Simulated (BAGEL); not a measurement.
# C3H4 (cyclopropene): a chain of runs

Wanted: a single-point energy (HF/def2-SVP), then a single-point energy (NEVPT2(2,2)/def2-SVP) of C3H4 (cyclopropene). 

The calculation is run with BAGEL 1.2.2.

4 further runs of the same task are left out: 2 that didn't finish, 2 set aside as unsound or not needed.

**The experiment to reproduce.**

From NIST CCCBDB, for the gas: dipole moment 0.45 D.

How close the calculation comes is told below.

## (1) Starting point

C3H4 has 7 atoms, charge 0, and is taken as a singlet. SMILES: `C1=CC1`. Geometry: relaxed at PBE0-D4/def2-TZVP.

Bond lengths: C1–C2 1.287 Å, C1–C3 1.498 Å, C2–C3 1.498 Å, C1–H4 1.076 Å, C2–H5 1.076 Å, C3–H6 1.091 Å, C3–H7 1.091 Å. Some angles: C1–C2–C3 64.6°, C2–C1–C3 64.6°, C1–C3–C2 50.9°, C1–C2–H5 149.8°, C3–C2–H5 145.6°, C2–C1–H4 149.8°, C3–C1–H4 145.6°, C1–C3–H6 119.6°, C1–C3–H7 119.6°, C2–C3–H6 119.6°.

## (2) A single-point energy at HF/def2-SVP (density fitting with AutoAux) (run 1)

Input file input.json:

```json
{ "bagel" : [

{
  "title" : "molecule",
  "basis" : "svp",
  "df_basis" : "def2-svp-autoaux.json",
  "angstrom" : true,
  "finite_nucleus" : true,
  "geometry" : [
    { "atom" : "C", "xyz" : [      -0.752090,      -0.248530,      -0.376670 ] },
    { "atom" : "C", "xyz" : [       0.214970,       0.558440,      -0.641260 ] },
    { "atom" : "C", "xyz" : [       0.341100,      -0.196810,       0.646440 ] },
    { "atom" : "H", "xyz" : [      -1.695090,      -0.691520,      -0.647080 ] },
    { "atom" : "H", "xyz" : [       0.670660,       1.282600,      -1.294370 ] },
    { "atom" : "H", "xyz" : [       0.170440,       0.318020,       1.592540 ] },
    { "atom" : "H", "xyz" : [       1.050010,      -1.022200,       0.720390 ] }
  ]
},

{
  "title" : "hf",
  "charge" : 0
},

{
  "title" : "print",
  "file" : "orbitals.molden",
  "orbitals" : true
}

]}
```

The basis set def2-SVP is read from a file made from the Basis Set Exchange's data (not shown).

On the command line:

```console
BAGEL_NUM_THREADS=1 BAGEL input.json > input.out
```

Standard output:

```text
* using 1 threads per process

  ===============================================================
  ===============================================================

  *** Geometry ***

  { "atom" : "C", "xyz" : [     -1.421244,     -0.469654,     -0.711803 ] },
  { "atom" : "C", "xyz" : [      0.406234,      1.055299,     -1.211806 ] },
  { "atom" : "C", "xyz" : [      0.644586,     -0.371917,      1.221595 ] },
  { "atom" : "H", "xyz" : [     -3.203256,     -1.306783,     -1.222804 ] },
  { "atom" : "H", "xyz" : [      1.267364,      2.423763,     -2.446005 ] },
  { "atom" : "H", "xyz" : [      0.322085,      0.600971,      3.009464 ] },
  { "atom" : "H", "xyz" : [      1.984231,     -1.931678,      1.361340 ] },

  Number of auxiliary basis functions:      413

  Since a DF basis is specified, we compute 2- and 3-index integrals:
    o Being stored without compression. Storage requirement is 0.013 GB

  Number of basis functions:       62
  Number of electrons      :       22

    * METHOD: MOLECULE                             0.10

  *** RHF ***

  === Nuclear Repulsion ===
    64.1124937117

      * DIIS with orbital gradients will be used.

  === RHF iteration (svp) ===
      0       -115.64632082          0.01803273           0.02
      1       -115.72737367          0.00818561           0.02
      2       -115.74011266          0.00152284           0.02
      3       -115.74085022          0.00017516           0.02
      4       -115.74085843          0.00005296           0.02
      5       -115.74085943          0.00001251           0.02
      6       -115.74085950          0.00000252           0.02
      7       -115.74085950          0.00000069           0.02
      8       -115.74085950          0.00000011           0.02
      9       -115.74085950          0.00000004           0.02
     10       -115.74085950          0.00000001           0.02
    * SCF iteration converged.

    * Permanent dipole moment:
           (    0.093638,    -0.054030,     0.177455) a.u.

    * METHOD: HF                                   0.22

    * METHOD: PRINT                                0.01

  ===============================================================
```

Wall time 0.54 s (1 thread of Arm Neoverse V2, shared host).

## (3) The energy at NEVPT2(2,2)/def2-SVP (density fitting with AutoAux, micro iterations 10, 2 states averaged) (run 2)

Input file input.json:

```json
{ "bagel" : [

{
  "title" : "molecule",
  "basis" : "svp",
  "df_basis" : "def2-svp-autoaux.json",
  "angstrom" : "true",
  "finite_nucleus" : "true",
  "geometry" : [
    { "atom" : "C", "xyz" : [   -0.752090,   -0.248530,   -0.376670 ] },
    { "atom" : "C", "xyz" : [    0.214970,    0.558440,   -0.641260 ] },
    { "atom" : "C", "xyz" : [    0.341100,   -0.196810,    0.646440 ] },
    { "atom" : "H", "xyz" : [   -1.695090,   -0.691520,   -0.647080 ] },
    { "atom" : "H", "xyz" : [    0.670660,    1.282600,   -1.294370 ] },
    { "atom" : "H", "xyz" : [    0.170440,    0.318020,    1.592540 ] },
    { "atom" : "H", "xyz" : [    1.050010,   -1.022200,    0.720390 ] }
  ]
},
{
  "title" : "hf"
},
{
  "title" : "casscf",
  "nstate" : 2,
  "nact" : 2,
  "nclosed" : 10,
  "active" : [11, 12],
  "maxiter" : 200,
  "natocc" : "true",
  "maxiter_micro" : 10
},
{
  "title" : "nevpt2",
  "nstate" : 2,
  "nact" : 2,
  "nclosed" : 10,
  "active" : [11, 12],
  "maxiter" : 200,
  "natocc" : "true",
  "maxiter_micro" : 10,
  "ncore" : 2,
  "istate" : 0
}

]}
```

The basis set def2-SVP is read from a file made from the Basis Set Exchange's data (not shown).

On the command line:

```console
BAGEL_NUM_THREADS=1 BAGEL input.json > input.out
```

Standard output:

```text
* using 1 threads per process

  ===============================================================
  ===============================================================

  *** Geometry ***

  { "atom" : "C", "xyz" : [     -1.421244,     -0.469654,     -0.711803 ] },
  { "atom" : "C", "xyz" : [      0.406234,      1.055299,     -1.211806 ] },
  { "atom" : "C", "xyz" : [      0.644586,     -0.371917,      1.221595 ] },
  { "atom" : "H", "xyz" : [     -3.203256,     -1.306783,     -1.222804 ] },
  { "atom" : "H", "xyz" : [      1.267364,      2.423763,     -2.446005 ] },
  { "atom" : "H", "xyz" : [      0.322085,      0.600971,      3.009464 ] },
  { "atom" : "H", "xyz" : [      1.984231,     -1.931678,      1.361340 ] },

  Number of auxiliary basis functions:      413

  Since a DF basis is specified, we compute 2- and 3-index integrals:
    o Being stored without compression. Storage requirement is 0.013 GB

  Number of basis functions:       62
  Number of electrons      :       22

    * METHOD: MOLECULE                             0.10

  *** RHF ***

  === Nuclear Repulsion ===
    64.1124937117

      * DIIS with orbital gradients will be used.

  === RHF iteration (svp) ===
      0       -115.64632082          0.01803273           0.02
      1       -115.72737367          0.00818561           0.02
      2       -115.74011266          0.00152284           0.02
      3       -115.74085022          0.00017516           0.02
      4       -115.74085843          0.00005296           0.02
      5       -115.74085943          0.00001251           0.02
      6       -115.74085950          0.00000252           0.02
      7       -115.74085950          0.00000069           0.02
      8       -115.74085950          0.00000011           0.02
      9       -115.74085950          0.00000004           0.02
     10       -115.74085950          0.00000001           0.02
    * SCF iteration converged.

    * Permanent dipole moment:
           (    0.093638,    -0.054030,     0.177455) a.u.

    * METHOD: HF                                   0.23

  ---------------------------
      CASSCF calculation
  ---------------------------

    ==== Active orbitals : =====
         Orbital 11
         Orbital 12
    ============================

    * nstate   :      2
    * nclosed  :     10
    * nact     :      2
    * nvirt    :     50
  === CASSCF iteration (svp) ===

    * Using the second-order algorithm

      0  0      -115.75192523     5.87e-03      0.01
      0  1      -115.41768237     0.00e+00      0.01

  ERROR: EXCEPTION RAISED:  max size reached in AugHess
```

It took 0.66 s on 1 thread of Arm Neoverse V2, shared host.

The iterations ended before the threshold was met.

## (4) Summary of results

```
                         quantity                      value
 run 1, HF/def2-SVP: total energy              -115.74086 Eh
run 1, HF/def2-SVP: dipole moment                     0.53 D
  run 1, HF/def2-SVP: HOMO energy                   -9.79 eV
  run 1, HF/def2-SVP: LUMO energy                    4.51 eV
run 1, HF/def2-SVP: HOMO–LUMO gap                   14.31 eV
      run 2, NEVPT2(2,2)/def2-SVP  no result (not converged)
```

In words: At HF/def2-SVP: Experiment gives 0.45 D for the dipole moment (NIST CCCBDB), so the computed value is 0.08 D (17 %) too high. 1 of the 2 runs did not end normally.
